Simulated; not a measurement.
According to DFT-PBE+D3(BJ) with PAW potentials, Se in the trigonal Se type structure (P3_121) relaxes to a = 4.065 Å, c = 5.131 Å. Se has 2 nearest neighbours from 2.44 Å (bent).

The Kohn–Sham gap is 0.46 eV (indirect). The valence maximum lies on the L–H line, 77 % of the way from L and the conduction minimum at H (2 equivalent valleys).

Measured, for comparison: gap (eV) 1.95 [optical gap; temperature not stated; as given in Hadeel Moustafa, Jiban Kangsabanik, Fabian Bertoldo et al., Physical Review Materials (2024), arXiv:2306.05092] against 0.46 (no spin–orbit coupling). The calculation is for a static lattice.

Symmetry was held in the PBE+D3(BJ) relaxation. Spin–orbit coupling is left out wherever it is not named.

Potentials: the earlier of the program's two PAW sets.
